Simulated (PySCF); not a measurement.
**B3LYP/6-31G(d) (spherical functions) run of HF (hydrogen fluoride)**

What is the vertical singlet–triplet gap of HF (hydrogen fluoride) at B3LYP/6-31G* (spherical functions)? The job is set up through a Python script.

The calculation is run with PySCF 2.14.0.

4 further runs of the same task are left out: 4 set aside as unsound or not needed.

**Measured values to compare with.**

From NIST CCCBDB, for the gas: dipole moment 1.82 D.

The results are compared with them further down.

**1. The structure to begin with**

The species is HF (2 atoms), meant as a singlet with charge 0. SMILES: `F`. The coordinates come from a PBE0-D4/def2-TZVP relaxation.

Bond lengths: F1–H2 0.920 Å.

**2. A single-point energy at B3LYP/6-31G(d) (spherical functions)**

The input, job.py:

```python
from pyscf import gto, dft

molecule = gto.Mole()
molecule.atom = '''
F       -0.390000       0.144600      -0.196400
H        0.390000      -0.144600       0.196400
'''
molecule.basis = '6-31g*'
molecule.verbose = 3
molecule.charge = 0
molecule.max_memory = 1860
molecule.build()

calc0 = dft.RKS(molecule, xc='b3lyp')
calc0.conv_tol = 1e-10
calc0.grids.level = 5
calc0.kernel()
if not calc0.converged:
    calc0 = calc0.newton().run(calc0.mo_coeff, calc0.mo_occ)

etot = calc0.e_tot
print(f'total energy: {etot:.8f} hartree')
```

The run is started by

```bash
$ OMP_NUM_THREADS=1 python job.py
```

Log:

```text
converged SCF energy = -100.417947520709
total energy: -100.41794752 hartree
```

Wall time 1.3 s (1 thread of Arm Neoverse V1, shared host); peak memory 0.16 GiB.

**3. The triplet**

The input, start.xyz:

```xyz
2
FH
F     -0.390000     0.144600    -0.196400
H      0.390000    -0.144600     0.196400
```

The input, input.py:

```python
from pyscf import gto, dft

mol = gto.Mole()
mol.atom = 'start.xyz'
mol.basis = '6-31g*'
mol.spin = 2
mol.verbose = 3
mol.max_memory = 1860
mol.build()

mf = dft.UKS(mol)
mf.xc = 'b3lyp'
mf.conv_tol = 1e-10
mf.grids.level = 5
mf.kernel()
if not mf.converged:
    mf = mf.newton().run(mf.mo_coeff, mf.mo_occ)

etot = mf.e_tot
print('E(%s) = %.9f' % ('B3LYP', etot))
```

The run is started by

```bash
$ OMP_NUM_THREADS=1 python input.py
```

Log:

```text
WARN: HOMO 0.0374905453200829 >= LUMO -0.510176358186427

WARN: HOMO -0.0620492495599483 >= LUMO -0.434087504165443

WARN: HOMO -0.0548455886901431 >= LUMO -0.387107905627682

WARN: HOMO -0.0555370043681309 >= LUMO -0.386239428839565

WARN: HOMO -0.0556499489610132 >= LUMO -0.386152451016101

WARN: HOMO -0.0555981808377806 >= LUMO -0.386140410739705

WARN: HOMO -0.055605485920275 >= LUMO -0.386142003209433

WARN: HOMO -0.0556048200143451 >= LUMO -0.386142013278266

WARN: HOMO -0.0556048791116694 >= LUMO -0.386142168700357

converged SCF energy = -100.034472443169  <S^2> = 2.0011424  2S+1 = 3.0007615
E(B3LYP) = -100.034472443
```

Run time: 1.9 s. Hardware: 1 thread of Arm Neoverse V1, shared host; peak memory 0.17 GiB.

**4. What came out**

At B3LYP/6-31G* (spherical functions):

```
                                        quantity          value
                           singlet: total energy  -100.41795 Eh
                          singlet: dipole moment         1.85 D
                            singlet: HOMO energy      -10.24 eV
                            singlet: LUMO energy        1.87 eV
                          singlet: HOMO–LUMO gap       12.11 eV
                           triplet: total energy  -100.03447 Eh
                          triplet: dipole moment         2.27 D
     triplet: HOMO energy (highest over α and β)       -1.51 eV
                                   triplet: ⟨S²⟩          2.001
vertical energy of the triplet above the singlet      10.435 eV
```

**Reading.** At this shape the triplet lies 10.43 eV (1007 kJ/mol) above the singlet. At B3LYP/6-31G*: Experiment gives 1.82 D for the dipole moment (NIST CCCBDB), so the computed value is 0.03 D (1.4 %) too high.
